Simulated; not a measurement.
Q: Ni (fcc (Cu type), space group No. 225) is relaxed with plane-wave PAW PBE. What lattice parameters of the conventional cell result?

A: a = 3.519 Å.

Measured, for comparison: a (Å) 3.508 [static lattice; 0 K; as given in Daniel Mejia-Rodriguez, S. B. Trickey, Physical review. B. (2018), arXiv:1807.09216] against 3.519. The calculation is for a static lattice.

Space group Fm-3m (fcc (Cu type)). The cell was relaxed with PBE under the symmetry of its start. Spin order of the final state: ferromagnetic, chosen from 3 collinear starts compared on coarse meshes (ties went to the first, and starts can fall back to one state), not a proven ground state. Textbook magnetic order: ferromagnetic.

Potentials: the earlier of the program's two PAW sets.
